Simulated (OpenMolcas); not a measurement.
# H2CO (formaldehyde) at TPSSh/ANO-L-VDZ

What is the vertical electron affinity of H2CO (formaldehyde) at TPSSh/ANO-L-VDZ? 

The results are computed with OpenMolcas 26.06.

**Experimental background.**

From NIST CCCBDB, for the gas: dipole moment 2.33 D.

The results are compared with them further down.

## Step 1: The molecule

H2CO has 4 atoms, charge 0, and is taken as a singlet. As SMILES, `C=O`. The coordinates come from a PBE0-D4/def2-TZVP relaxation.

Bond lengths: C1–O2 1.195 Å, C1–H3 1.109 Å, C1–H4 1.109 Å. Angles: O2–C1–H3 122.0°, O2–C1–H4 122.0°, H3–C1–H4 116.0°.

## Step 2: A single-point energy at TPSSh/ANO-L-VDZ

job.inp reads:

```
* CH2O Kohn-Sham DFT
&GATEWAY
Coord
4
bohr
C     -0.00529123    -0.00415740    -0.00623610
O      1.30769048     1.02876690     1.51423754
H     -1.02952279     1.05767971    -1.49382850
H     -0.27268748    -2.08228922    -0.01417295
Basis = ANO-L-VDZ
Group = NoSym
&SEWARD
&SCF
KSDFT = HYB_MGGA_XC_TPSSH
PrOrbitals = 0
```

The run is started by

```sh
$ export MOLCAS_MEM=1860
$ pymolcas job.inp > job.log
```

What it wrote:

```text
--- Start Module: gateway ---
[...]
--- Stop Module: gateway /rc=_RC_ALL_IS_WELL_ ---
--- Start Module: seward ---
[...]
      Basis functions           22
--- Stop Module: seward /rc=_RC_ALL_IS_WELL_ ---
--- Start Module: scf ---
[...]
       Convergence after  10 Iterations
[...]
::    Total KS-DFT energy                            -114.4924079940
[...]
      Total spin, S                                     0.0000000000
[...]
      Total electronic charge=   16.000000
      Total            charge=   -0.000000
[...]
      Dipole Moment (debye):
      Origin of the operator (angstrom)=    0.3446    0.2711    0.3990
                   X= -1.4558E+00               Y= -1.1452E+00               Z= -1.6859E+00           Total=  2.5046E+00
      Quadrupole Moment (debye*angstrom):
[...]
--- Stop Module: scf /rc=_RC_ALL_IS_WELL_ ---
[...]
```

Wall time 2.5 s (1 thread of Arm Neoverse V2, shared host); peak memory 0.37 GiB.

## Step 3: The doublet anion at the same level

job.inp reads:

```
* CH2O Kohn-Sham DFT
>>> EXPORT MOLCAS_PRINT=2

&GATEWAY
 Coord
 4
 bohr
 C     -0.00529123    -0.00415740    -0.00623610
 O      1.30769048     1.02876690     1.51423754
 H     -1.02952279     1.05767971    -1.49382850
 H     -0.27268748    -2.08228922    -0.01417295
 Basis = ANO-L-VDZ
 Group = NoSym

&SEWARD

&SCF
 UHF
 Charge = -1
 Spin = 2
 KSDFT = HYB_MGGA_XC_TPSSH
 PrOrbitals = 0
```

The run is started by

```sh
$ export MOLCAS_MEM=1860
$ pymolcas job.inp > job.log
```

What it wrote:

```text
--- Start Module: gateway ---
[...]
--- Stop Module: gateway /rc=_RC_ALL_IS_WELL_ ---
--- Start Module: seward ---
[...]
      Basis functions           22
--- Stop Module: seward /rc=_RC_ALL_IS_WELL_ ---
--- Start Module: scf ---
[...]
       Convergence after  17 Iterations
[...]
::    Total KS-DFT energy                            -114.4513556024
[...]
      Total spin, S                                     0.5012709478
[...]
      Total electronic charge=   17.000000
      Total            charge=   -1.000000
[...]
      Dipole Moment (debye):
      Origin of the operator (angstrom)=    0.3446    0.2711    0.3990
                   X= -1.4632E-01               Y= -1.1477E-01               Z= -1.6945E-01           Total=  2.5159E-01
      Center of Charge (angstrom)
[...]
--- Stop Module: scf /rc=_RC_ALL_IS_WELL_ ---
[...]
```

Run time: 4.5 s. Hardware: 1 thread of Arm Neoverse V2, shared host; peak memory 0.37 GiB.

## Step 4: What came out

At TPSSh/ANO-L-VDZ:

| quantity | value |
| --- | --- |
| singlet H2CO: total energy | -114.49241 Eh |
| singlet H2CO: dipole moment | 2.50 D |
| singlet H2CO: HOMO energy | -7.19 eV |
| singlet H2CO: LUMO energy | -2.19 eV |
| singlet H2CO: HOMO–LUMO gap | 5.00 eV |
| doublet anion: total energy | -114.45136 Eh |
| doublet anion: HOMO energy (highest over α and β) | 4.31 eV |
| doublet anion: LUMO energy (lowest over α and β) | 5.76 eV |
| doublet anion: ⟨S²⟩ | 0.753 |
| vertical electron affinity (to the doublet anion) | -1.117 eV |

In words: This program's gradients are faulty for this kind of reference, so any forces in the log (doublet anion) can't be trusted; the energy can. The anion lies 1.12 eV (108 kJ/mol) above the neutral: the electron isn't bound at this level, and such a value depends on the basis. Without diffuse functions anions come out too high. Mulliken charges (singlet H2CO) run from -0.19 on O2 to +0.08 on H3; they depend strongly on the basis. At TPSSh/ANO-L-VDZ: Experiment gives 2.33 D for the dipole moment (NIST CCCBDB), so the computed value is 0.17 D (7 %) too high. The HOMO (doublet anion) lies at positive energy, 4.31 eV; only total energies tell whether the electron is bound.
